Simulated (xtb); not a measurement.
xtb input (GFN2-xTB):

```bash
xtb mol.xyz --gfn 2 --ohess tight --chrg -1 --uhf 0
```
mol.xyz:
```
3

O      0.02171844     0.34996558     1.01799450
C     -0.00414642     0.31664393    -0.19541681
H      0.02447203    -0.59366764    -0.82908019
```

Output:

```
           -------------------------------------------------
          |                Calculation Setup                |
           -------------------------------------------------

           -------------------------------------------------
          |                 G F N 2 - x T B                 |
           -------------------------------------------------

        Reference                      10.1021/acs.jctc.8b01176
      * Hamiltonian:
        H0-scaling (s, p, d)           1.850000    2.230000    2.230000
        zeta-weighting                 0.500000
      * Dispersion:
        s8                             2.700000
        a1                             0.520000
        a2                             5.000000
        s9                             5.000000
      * Repulsion:
        kExp                           1.500000    1.000000
        rExp                           1.000000
      * Coulomb:
        alpha                          2.000000
        third order                    shell-resolved
        anisotropic                    true
        a3                             3.000000
        a5                             4.000000
        cn-shift                       1.200000
        cn-exp                         4.000000
        max-rad                        5.000000

          ...................................................
          :                      SETUP                      :
          :.................................................:
          :  # basis functions                   9          :
          :  # atomic orbitals                   9          :
          :  # shells                            5          :
          :  # electrons                        12          :
          :  max. iterations                   250          :
          :  Hamiltonian                  GFN2-xTB          :
          :  restarted?                      false          :
          :  GBSA solvation                  false          :
          :  PC potential                    false          :
          :  electronic temp.          300.0000000     K    :
          :  accuracy                    1.0000000          :
          :  -> integral cutoff          0.2500000E+02      :
          :  -> integral neglect         0.1000000E-07      :
          :  -> SCF convergence          0.1000000E-05 Eh   :
          :  -> wf. convergence          0.1000000E-03 e    :
          :  Broyden damping             0.4000000          :
          :  net charge                         -1          :
          :  unpaired electrons                  0          :
          ...................................................

 iter      E             dE          RMSdq      gap      omega  full diag
   1     -6.7892930 -0.678929E+01  0.954E+00    1.79       0.0  T
   2     -6.8001626 -0.108696E-01  0.487E+00    1.71       1.0  T
   3     -6.8003374 -0.174791E-03  0.167E+00    1.68       1.0  T
   4     -6.8007282 -0.390717E-03  0.251E-01    1.65       1.0  T
   5     -6.8007364 -0.819472E-05  0.165E-01    1.67       1.0  T
   6     -6.8007186  0.177987E-04  0.161E-01    1.67       1.0  T
[...]
     1   8 O    2.170 --     2 C    2.052     3 H    0.117
     2   6 C    2.674 --     1 O    2.052     3 H    0.622
     3   1 H    0.739 --     2 C    0.622     1 O    0.117
 ---------------------------------------------------------------------------

Topologies differ in total number of bonds
Writing topology from bond orders to xtbtopo.mol

molecular dipole:
                 x           y           z       tot (Debye)
 q only:       -0.049       0.460       0.063
   full:       -0.028       0.123       0.281       0.783
molecular quadrupole (traceless):
                xx          xy          yy          xz          yz          zz
 q only:        2.343       0.057       0.226       0.023      -2.797      -2.569
  q+dip:        2.776       0.089       0.054      -0.021      -1.991      -2.830
   full:        3.681       0.149      -0.182      -0.070      -1.706      -3.499

           -------------------------------------------------
          |                Geometry Summary                 |
           -------------------------------------------------

      molecular mass/u    :       29.0180816
Molecule has the following symmetry elements: (sigma)
It seems to be the Cs point group
   center of mass at/Å    :        0.0084784       0.3800329       0.4950155
  moments of inertia/u·Å² :        0.1901791E+01   0.1168747E+02   0.1358927E+02
rotational constants/cm⁻¹ :        0.8864083E+01   0.1442367E+01   0.1240511E+01

           -------------------------------------------------
          |               Frequency Printout                |
           -------------------------------------------------
 projected vibrational frequencies (cm⁻¹)
eigval :       -0.00    -0.00    -0.00     0.00     0.00     0.00
eigval :      671.35  1040.19  1766.30
 reduced masses (amu)
   1:  3.18   2: 12.54   3: 15.40   4: 11.56   5: 12.78   6: 11.87   7:  3.38   8:  4.23
   9: 12.09
 IR intensities (km·mol⁻¹)
   1:143.41   2: 20.24   3:  9.95   4: 39.91   5: 34.83   6: 39.20   7:******   8:159.86
   9: 83.58
 Raman intensities (Ä⁴*amu⁻¹)
   1:  0.00   2:  0.00   3:  0.00   4:  0.00   5:  0.00   6:  0.00   7:  0.00   8:  0.00
   9:  0.00
 output can be read by thermo (or use thermo option).
 writing <g98.out> molden fake output.
 recommended (thermochemical) frequency scaling factor: 1.0
           -------------------------------------------------
          |             Thermodynamic Functions             |
           -------------------------------------------------

cs  symmetry found (for desy threshold:  0.10E+00) used in thermo

          ...................................................
          :                      SETUP                      :
          :.................................................:
          :  # frequencies                           3      :
          :  # imaginary freq.                       0      :
          :  linear?                             false      :
          :  only rotor calc.                    false      :
          :  symmetry                               cs      :
          :  rotational number                       1      :
          :  scaling factor                  1.0000000      :
          :  rotor cutoff                   50.0000000 cm⁻¹ :
          :  imag. cutoff                  -20.0000000 cm⁻¹ :
          :.................................................:

    mode    ω/cm⁻¹     T·S(HO)/kcal·mol⁻¹    T·S(FR)/kcal·mol⁻¹   T·S(vib)
   ------------------------------------------------------------------------
   ------------------------------------------------------------------------

   temp. (K)  partition function   enthalpy   heat capacity  entropy
                                   cal/mol     cal/K/mol   cal/K/mol   J/K/mol
 298.15  VIB   1.05                   99.049      1.249      0.425
         ROT  0.133E+04              888.752      2.981     17.272
         INT  0.139E+04              987.801      4.230     17.697
         TR   0.151E+27             1481.254      4.968     36.014
         TOT                        2469.0551     9.1981    53.7105   224.7247

       T/K    H(0)-H(T)+PV         H(T)/Eh          T*S/Eh         G(T)/Eh
   ------------------------------------------------------------------------
    298.15    0.393469E-02    0.118578E-01    0.255196E-01   -0.136618E-01
   ------------------------------------------------------------------------

         :::::::::::::::::::::::::::::::::::::::::::::::::::::
         ::                  THERMODYNAMIC                  ::
         :::::::::::::::::::::::::::::::::::::::::::::::::::::
         :: total free energy          -6.794703159706 Eh   ::
         ::.................................................::
         :: total energy               -6.781041344639 Eh   ::
         :: zero point energy           0.007923082133 Eh   ::
         :: G(RRHO) w/o ZPVE           -0.021584897200 Eh   ::
         :: G(RRHO) contrib.           -0.013661815068 Eh   ::
         :::::::::::::::::::::::::::::::::::::::::::::::::::::

optimized geometry written to: xtbopt.xyz

           -------------------------------------------------
          | TOTAL ENERGY               -6.781041344639 Eh   |
          | TOTAL ENTHALPY             -6.769183572707 Eh   |
          | TOTAL FREE ENERGY          -6.794703159706 Eh   |
Note: The following floating-point exceptions are signalling: IEEE_DENORMAL
normal termination of xtb
          | GRADIENT NORM               0.000074672499 Eh/α |
          | HOMO-LUMO GAP               2.800709262354 eV   |
           -------------------------------------------------

------------------------------------------------------------------------
------------------------------------------------------------------------
 total:
 SCF:
 ANC optimizer:
 analytical hessian:
```
